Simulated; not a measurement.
# SiPH (singlet): B2PLYP, RKS PBE0, RPA-PBE over a scan of the distance Si1–P2, 6-31G, part 2 of 3

Gaussian basis; 6-31G, all electrons in the functionals, frozen cores in the correlation of double hybrids and RPA. The steps go on from the part before.

## 11. B2PLYP, 5.446 Å

Contents of in.yaml:

```yaml
crystal:
  periodic: [false, false, false]
  atoms:
    - {symbol: Si, position_ang: [0.000000, -0.395460, 3.391184]}
    - {symbol: P, position_ang: [0.000000, -0.456194, -2.054477]}
    - {symbol: H, position_ang: [0.000000, 0.851655, -1.336706]}
basis:
  gaussian: {orbitals: 6-31G}
magnetization: {spin_polarized: true, initial_magnetization: 0}
hamiltonian: {xc: {name: B2PLYP}}
correlation: {electrons: outside_noble_gas}
```

Run with:

```bash
> dft run in.yaml --threads 1 --pin off --events-out ev --progress --plain --max-ram 4096MiB --backend cpu
```

The program printed, shortened:

```text
Functional definition: B2PLYP
  name "B2PLYP"
  cite "Grimme, J. Chem. Phys. 124, 034108 (2006) doi:10.1063/1.2148954"
  cite "Becke, Phys. Rev. A 38, 3098 (1988) doi:10.1103/PhysRevA.38.3098"
  cite "Lee, Yang & Parr, Phys. Rev. B 37, 785 (1988) doi:10.1103/PhysRevB.37.785"
[...]
312 factors; integrals over basis functions are off by at most 2.9e-4 eV
[...]
mean field -17167.44181313 eV, -630.8918501227 hartree, gradient 1.8e-10 eV, S^2 2.002781; 7 other end points of the search recorded, 0 dependent functions left out
10 core orbitals not correlated: weight in the atoms' cores, before any rotation towards them, 1.000 or more for the frozen orbitals, at most 0.000 for the correlated occupied ones
reference -17167.44196724 eV, -630.8918557861 hartree; 5, 5 occupied and 13, 13 virtual orbitals, 312 factors
second order -1.55744637 eV of doubles, -0.00000000 eV of singles
Total energy: -17167.86247776 eV, -630.9073092626 hartree
```

Wall time 11 s (1 thread of AMD EPYC 7R13, shared host).

From the report: ⟨S²⟩ of the determinant 2.003 (pure singlet: 0.00). The determinant of B2PLYP (⟨S²⟩ 2.00) is far from a pure spin state, so its energy mixes those of several spin states; that is harmless only where they are near-degenerate.

From 2.045 Å: +2.571 eV.

## 12. B2PLYP, 6.939 Å

Contents of in.yaml:

```yaml
crystal:
  periodic: [false, false, false]
  atoms:
    - {symbol: Si, position_ang: [0.000000, -0.384360, 4.386455]}
    - {symbol: P, position_ang: [0.000000, -0.461744, -2.552113]}
    - {symbol: H, position_ang: [0.000000, 0.846105, -1.834342]}
basis:
  gaussian: {orbitals: 6-31G}
magnetization: {spin_polarized: true, initial_magnetization: 0}
hamiltonian: {xc: {name: B2PLYP}}
correlation: {electrons: outside_noble_gas}
```

The command is unchanged.

The program printed, shortened:

```text
Functional definition: B2PLYP
  name "B2PLYP"
  cite "Grimme, J. Chem. Phys. 124, 034108 (2006) doi:10.1063/1.2148954"
  cite "Becke, Phys. Rev. A 38, 3098 (1988) doi:10.1103/PhysRevA.38.3098"
  cite "Lee, Yang & Parr, Phys. Rev. B 37, 785 (1988) doi:10.1103/PhysRevB.37.785"
[...]
312 factors; integrals over basis functions are off by at most 2.7e-4 eV
[...]
mean field -17167.43531241 eV, -630.8916112256 hartree, gradient 6.9e-11 eV, S^2 2.005508; 6 other end points of the search recorded, 0 dependent functions left out
10 core orbitals not correlated: weight in the atoms' cores, before any rotation towards them, 1.000 or more for the frozen orbitals, at most 0.000 for the correlated occupied ones
reference -17167.43548489 eV, -630.8916175640 hartree; 5, 5 occupied and 13, 13 virtual orbitals, 312 factors
second order -1.55277651 eV of doubles, -0.00000000 eV of singles
Total energy: -17167.85473455 eV, -630.9070247047 hartree
```

Wall time 12 s (1 thread of AMD EPYC 7R13, shared host).

From the report: ⟨S²⟩ of the determinant 2.006 (pure singlet: 0.00). The determinant of B2PLYP (⟨S²⟩ 2.01) is far from a pure spin state, so its energy mixes those of several spin states; that is harmless only where they are near-degenerate.

From 2.045 Å: +2.578 eV.

## 13. RKS PBE0, 2.045 Å

Contents of in.yaml:

```yaml
crystal:
  periodic: [false, false, false]
  atoms:
    - {symbol: Si, position_ang: [0.000000, -0.009804, 1.076668]}
    - {symbol: P, position_ang: [0.000000, -0.032609, -0.968123]}
    - {symbol: H, position_ang: [0.000000, 1.275240, -0.250352]}
basis:
  gaussian: {orbitals: 6-31G}
hamiltonian: {xc: {name: PBE0}}
```

The command is unchanged.

The program printed, shortened:

```text
Functional definition: PBE0
  name "PBE0"
  cite "Adamo & Barone, J. Chem. Phys. 110, 6158 (1999) doi:10.1063/1.478522"
  cite "Perdew, Burke & Ernzerhof, Phys. Rev. Lett. 77, 3865 (1996) doi:10.1103/PhysRevLett.77.3865"
  parent pbe
[...]
312 factors; integrals over basis functions are off by at most 2.6e-4 eV
[...]
mean field -17171.51593696 eV, -631.0415714118 hartree, gradient 3.7e-5 eV, S^2 0.000000; 0 other end points of the search recorded, 0 dependent functions left out
reference -17171.51595601 eV, -631.0415721120 hartree; 15, 15 occupied and 13, 13 virtual orbitals, 312 factors
Total energy: -17171.51595601 eV, -631.0415721120 hartree
```

Run time: 0.36 s. Hardware: 1 thread of AMD EPYC 7R13, shared host.

## 14. RKS PBE0, 2.262 Å

Contents of in.yaml:

```yaml
crystal:
  periodic: [false, false, false]
  atoms:
    - {symbol: Si, position_ang: [0.000000, -0.008515, 1.192242]}
    - {symbol: P, position_ang: [0.000000, -0.033741, -1.069617]}
    - {symbol: H, position_ang: [0.000000, 1.274108, -0.351846]}
basis:
  gaussian: {orbitals: 6-31G}
hamiltonian: {xc: {name: PBE0}}
```

Launched as before.

The program printed, shortened:

```text
Functional definition: PBE0
  name "PBE0"
  cite "Adamo & Barone, J. Chem. Phys. 110, 6158 (1999) doi:10.1063/1.478522"
  cite "Perdew, Burke & Ernzerhof, Phys. Rev. Lett. 77, 3865 (1996) doi:10.1103/PhysRevLett.77.3865"
  parent pbe
[...]
312 factors; integrals over basis functions are off by at most 2.6e-4 eV
[...]
mean field -17171.53485304 eV, -631.0422665649 hartree, gradient 4.3e-5 eV, S^2 0.000000; 0 other end points of the search recorded, 0 dependent functions left out
reference -17171.53487218 eV, -631.0422672683 hartree; 15, 15 occupied and 13, 13 virtual orbitals, 312 factors
Total energy: -17171.53487218 eV, -631.0422672683 hartree
```

Run time: 0.36 s. Hardware: 1 thread of AMD EPYC 7R13, shared host.

From 2.045 Å: -0.019 eV.

## 15. RKS PBE0, 2.518 Å

Contents of in.yaml:

```yaml
crystal:
  periodic: [false, false, false]
  atoms:
    - {symbol: Si, position_ang: [0.000000, -0.006995, 1.328536]}
    - {symbol: P, position_ang: [0.000000, -0.035076, -1.189307]}
    - {symbol: H, position_ang: [0.000000, 1.272773, -0.471536]}
basis:
  gaussian: {orbitals: 6-31G}
hamiltonian: {xc: {name: PBE0}}
```

Same command.

The program printed, shortened:

```text
Functional definition: PBE0
  name "PBE0"
  cite "Adamo & Barone, J. Chem. Phys. 110, 6158 (1999) doi:10.1063/1.478522"
  cite "Perdew, Burke & Ernzerhof, Phys. Rev. Lett. 77, 3865 (1996) doi:10.1103/PhysRevLett.77.3865"
  parent pbe
[...]
312 factors; integrals over basis functions are off by at most 2.7e-4 eV
[...]
mean field -17170.85928425 eV, -631.0174398698 hartree, gradient 5.9e-5 eV, S^2 0.000000; 0 other end points of the search recorded, 0 dependent functions left out
reference -17170.85930365 eV, -631.0174405828 hartree; 15, 15 occupied and 13, 13 virtual orbitals, 312 factors
Total energy: -17170.85930365 eV, -631.0174405828 hartree
```

It took 0.39 s on 1 thread of AMD EPYC 7R13, shared host.

From 2.045 Å: +0.657 eV.

## 16. RKS PBE0, 2.759 Å

Contents of in.yaml:

```yaml
crystal:
  periodic: [false, false, false]
  atoms:
    - {symbol: Si, position_ang: [0.000000, -0.005564, 1.456844]}
    - {symbol: P, position_ang: [0.000000, -0.036332, -1.301984]}
    - {symbol: H, position_ang: [0.000000, 1.271517, -0.584213]}
basis:
  gaussian: {orbitals: 6-31G}
hamiltonian: {xc: {name: PBE0}}
```

The command is unchanged.

The program printed, shortened:

```text
Functional definition: PBE0
  name "PBE0"
  cite "Adamo & Barone, J. Chem. Phys. 110, 6158 (1999) doi:10.1063/1.478522"
  cite "Perdew, Burke & Ernzerhof, Phys. Rev. Lett. 77, 3865 (1996) doi:10.1103/PhysRevLett.77.3865"
  parent pbe
[...]
312 factors; integrals over basis functions are off by at most 2.7e-4 eV
[...]
mean field -17170.03237270 eV, -630.9870514306 hartree, gradient 1.9e-5 eV, S^2 0.000000; 0 other end points of the search recorded, 0 dependent functions left out
reference -17170.03239249 eV, -630.9870521582 hartree; 15, 15 occupied and 13, 13 virtual orbitals, 312 factors
Total energy: -17170.03239249 eV, -630.9870521582 hartree
```

Run time: 0.39 s. Hardware: 1 thread of AMD EPYC 7R13, shared host.

From 2.045 Å: +1.484 eV.

## 17. RKS PBE0, 3.343 Å

Contents of in.yaml:

```yaml
crystal:
  periodic: [false, false, false]
  atoms:
    - {symbol: Si, position_ang: [0.000000, -0.411095, 1.989271]}
    - {symbol: P, position_ang: [0.000000, -0.448377, -1.353521]}
    - {symbol: H, position_ang: [0.000000, 0.859472, -0.635750]}
basis:
  gaussian: {orbitals: 6-31G}
hamiltonian: {xc: {name: PBE0}}
```

The command is unchanged.

The program printed, shortened:

```text
Functional definition: PBE0
  name "PBE0"
  cite "Adamo & Barone, J. Chem. Phys. 110, 6158 (1999) doi:10.1063/1.478522"
  cite "Perdew, Burke & Ernzerhof, Phys. Rev. Lett. 77, 3865 (1996) doi:10.1103/PhysRevLett.77.3865"
  parent pbe
[...]
312 factors; integrals over basis functions are off by at most 2.7e-4 eV
[...]
mean field -17168.22943557 eV, -630.9207947133 hartree, gradient 1.1e-5 eV, S^2 0.000000; 1 other end points of the search recorded, 0 dependent functions left out
reference -17168.22945645 eV, -630.9207954806 hartree; 15, 15 occupied and 13, 13 virtual orbitals, 312 factors
Total energy: -17168.22945645 eV, -630.9207954806 hartree
```

It took 0.45 s on 1 thread of AMD EPYC 7R13, shared host.

From 2.045 Å: +3.286 eV.

## 18. RKS PBE0, 3.840 Å

Contents of in.yaml:

```yaml
crystal:
  periodic: [false, false, false]
  atoms:
    - {symbol: Si, position_ang: [0.000000, -0.407400, 2.320584]}
    - {symbol: P, position_ang: [0.000000, -0.450224, -1.519177]}
    - {symbol: H, position_ang: [0.000000, 0.857625, -0.801406]}
basis:
  gaussian: {orbitals: 6-31G}
hamiltonian: {xc: {name: PBE0}}
```

Same command.

The program printed, shortened:

```text
Functional definition: PBE0
  name "PBE0"
  cite "Adamo & Barone, J. Chem. Phys. 110, 6158 (1999) doi:10.1063/1.478522"
  cite "Perdew, Burke & Ernzerhof, Phys. Rev. Lett. 77, 3865 (1996) doi:10.1103/PhysRevLett.77.3865"
  parent pbe
[...]
312 factors; integrals over basis functions are off by at most 2.7e-4 eV
[...]
mean field -17167.14830018 eV, -630.8810637207 hartree, gradient 9.9e-6 eV, S^2 0.000000; 8 other end points of the search recorded, 0 dependent functions left out
reference -17167.14832219 eV, -630.8810645295 hartree; 15, 15 occupied and 13, 13 virtual orbitals, 312 factors
Total energy: -17167.14832219 eV, -630.8810645295 hartree
```

Run time: 0.94 s. Hardware: 1 thread of AMD EPYC 7R13, shared host.

From 2.045 Å: +4.368 eV.

## 19. RKS PBE0, 4.508 Å

Contents of in.yaml:

```yaml
crystal:
  periodic: [false, false, false]
  atoms:
    - {symbol: Si, position_ang: [0.000000, -0.402434, 2.765889]}
    - {symbol: P, position_ang: [0.000000, -0.452707, -1.741830]}
    - {symbol: H, position_ang: [0.000000, 0.855142, -1.024059]}
basis:
  gaussian: {orbitals: 6-31G}
hamiltonian: {xc: {name: PBE0}}
```

Same command.

The program printed, shortened:

```text
Functional definition: PBE0
  name "PBE0"
  cite "Adamo & Barone, J. Chem. Phys. 110, 6158 (1999) doi:10.1063/1.478522"
  cite "Perdew, Burke & Ernzerhof, Phys. Rev. Lett. 77, 3865 (1996) doi:10.1103/PhysRevLett.77.3865"
  parent pbe
[...]
312 factors; integrals over basis functions are off by at most 2.7e-4 eV
[...]
mean field -17166.23742794 eV, -630.8475897832 hartree, gradient 7.8e-6 eV, S^2 0.000000; 16 other end points of the search recorded, 0 dependent functions left out
reference -17166.23745117 eV, -630.8475906367 hartree; 15, 15 occupied and 13, 13 virtual orbitals, 312 factors
Total energy: -17166.23745117 eV, -630.8475906367 hartree
```

It took 4.6 s on 1 thread of AMD EPYC 7R13, shared host.

From 2.045 Å: +5.279 eV.

## 20. RKS PBE0, 5.446 Å

Contents of in.yaml:

```yaml
crystal:
  periodic: [false, false, false]
  atoms:
    - {symbol: Si, position_ang: [0.000000, -0.395460, 3.391184]}
    - {symbol: P, position_ang: [0.000000, -0.456194, -2.054477]}
    - {symbol: H, position_ang: [0.000000, 0.851655, -1.336706]}
basis:
  gaussian: {orbitals: 6-31G}
hamiltonian: {xc: {name: PBE0}}
```

Same command.

The program printed, shortened:

```text
Functional definition: PBE0
  name "PBE0"
  cite "Adamo & Barone, J. Chem. Phys. 110, 6158 (1999) doi:10.1063/1.478522"
  cite "Perdew, Burke & Ernzerhof, Phys. Rev. Lett. 77, 3865 (1996) doi:10.1103/PhysRevLett.77.3865"
  parent pbe
[...]
312 factors; integrals over basis functions are off by at most 2.9e-4 eV
[...]
mean field -17165.91233918 eV, -630.8356429914 hartree, gradient 8.2e-6 eV, S^2 0.000000; 11 other end points of the search recorded, 0 dependent functions left out
reference -17165.91236470 eV, -630.8356439296 hartree; 15, 15 occupied and 13, 13 virtual orbitals, 312 factors
Total energy: -17165.91236470 eV, -630.8356439296 hartree
```

Run time: 2.4 s. Hardware: 1 thread of AMD EPYC 7R13, shared host.

From 2.045 Å: +5.604 eV.

## 21. RKS PBE0, 6.939 Å

Contents of in.yaml:

```yaml
crystal:
  periodic: [false, false, false]
  atoms:
    - {symbol: Si, position_ang: [0.000000, -0.384360, 4.386455]}
    - {symbol: P, position_ang: [0.000000, -0.461744, -2.552113]}
    - {symbol: H, position_ang: [0.000000, 0.846105, -1.834342]}
basis:
  gaussian: {orbitals: 6-31G}
hamiltonian: {xc: {name: PBE0}}
```

The command is unchanged.

The program printed, shortened:

```text
Functional definition: PBE0
  name "PBE0"
  cite "Adamo & Barone, J. Chem. Phys. 110, 6158 (1999) doi:10.1063/1.478522"
  cite "Perdew, Burke & Ernzerhof, Phys. Rev. Lett. 77, 3865 (1996) doi:10.1103/PhysRevLett.77.3865"
  parent pbe
[...]
312 factors; integrals over basis functions are off by at most 2.7e-4 eV
[...]
mean field -17165.79933675 eV, -630.8314902289 hartree, gradient 8.6e-6 eV, S^2 0.000000; 12 other end points of the search recorded, 0 dependent functions left out
reference -17165.79936583 eV, -630.8314912977 hartree; 15, 15 occupied and 13, 13 virtual orbitals, 312 factors
Total energy: -17165.79936583 eV, -630.8314912977 hartree
```

It took 8.5 s on 1 thread of AMD EPYC 7R13, shared host.

From 2.045 Å: +5.717 eV.

## 22. RPA-PBE, 1.647 Å

Contents of in.yaml:

```yaml
crystal:
  periodic: [false, false, false]
  atoms:
    - {symbol: Si, position_ang: [0.000000, -0.012167, 0.864817]}
    - {symbol: P, position_ang: [0.000000, -0.030534, -0.782081]}
    - {symbol: H, position_ang: [0.000000, 1.277315, -0.064310]}
basis:
  gaussian: {orbitals: 6-31G}
hamiltonian: {xc: {name: PBE}}
correlation: {method: rpa, electrons: outside_noble_gas}
```

The command is unchanged.

The program printed, shortened:

```text
Functional definition: PBE
  name "PBE"
  cite "Perdew, Burke & Ernzerhof, Phys. Rev. Lett. 77, 3865 (1996) doi:10.1103/PhysRevLett.77.3865"
  parent pbe
[...]
312 factors; integrals over basis functions are off by at most 2.6e-4 eV
[...]
mean field -17165.29097473 eV, -630.8128082693 hartree, gradient 1.5e-6 eV, S^2 0.000000; 0 other end points of the search recorded, 0 dependent functions left out
10 core orbitals not correlated: weight in the atoms' cores, before any rotation towards them, 1.000 or more for the frozen orbitals, at most 0.000 for the correlated occupied ones
reference -17140.23955907 eV, -629.8921857241 hartree; 5, 5 occupied and 13, 13 virtual orbitals, 312 factors
Total energy: -17145.18737793 eV, -630.0740147134 hartree
```

Wall time 0.51 s (1 thread of AMD EPYC 7R13, shared host).

## 23. RPA-PBE, 1.839 Å

Contents of in.yaml:

```yaml
crystal:
  periodic: [false, false, false]
  atoms:
    - {symbol: Si, position_ang: [0.000000, -0.011027, 0.967037]}
    - {symbol: P, position_ang: [0.000000, -0.031535, -0.871848]}
    - {symbol: H, position_ang: [0.000000, 1.276314, -0.154077]}
basis:
  gaussian: {orbitals: 6-31G}
hamiltonian: {xc: {name: PBE}}
correlation: {method: rpa, electrons: outside_noble_gas}
```

Launched as before.

The program printed, shortened:

```text
Functional definition: PBE
  name "PBE"
  cite "Perdew, Burke & Ernzerhof, Phys. Rev. Lett. 77, 3865 (1996) doi:10.1103/PhysRevLett.77.3865"
  parent pbe
[...]
312 factors; integrals over basis functions are off by at most 2.6e-4 eV
[...]
mean field -17168.89219265 eV, -630.9451505867 hartree, gradient 1.3e-6 eV, S^2 0.000000; 0 other end points of the search recorded, 0 dependent functions left out
10 core orbitals not correlated: weight in the atoms' cores, before any rotation towards them, 1.000 or more for the frozen orbitals, at most 0.000 for the correlated occupied ones
reference -17143.80078537 eV, -630.0230583769 hartree; 5, 5 occupied and 13, 13 virtual orbitals, 312 factors
Total energy: -17148.98820940 eV, -630.2136926938 hartree
```

Wall time 0.48 s (1 thread of AMD EPYC 7R13, shared host).

(Part 2 of 3 ends here.)
